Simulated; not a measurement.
System: rock-salt ScN. Method: B3LYP (VWN-RPA form) (PAW).

Numerical settings: plane-wave cutoff 460 eV, 10×10×10 k mesh, Fermi–Dirac smearing 0.01 eV, scalar-relativistic PAW data made under PBE.

Equation-of-state points:

```tsv
V (Å³/atom)	E − E_lowest (meV/atom)
10.966	21.28
11.188	7.99
11.543	0.00
11.832	4.06
12.120	16.37
```

Task: Fit the third-order Birch–Murnaghan equation and give B0 and B′.

Result: V0 = 11.556 Å³/atom, B0 = 207 GPa, B′ = 4.1 (fit to the energies at full precision).

Measured, for comparison: equilibrium volume per atom 11.40 Å³/atom (room temperature, no zero-point or thermal correction; as tabulated in Ekuma et al. (2012), arXiv:1206.4277). Computed (rounded) less measured: equilibrium volume per atom +1.4 %.

Computed values are for the static lattice.

The program is a quantum-chemistry and plane-wave code.
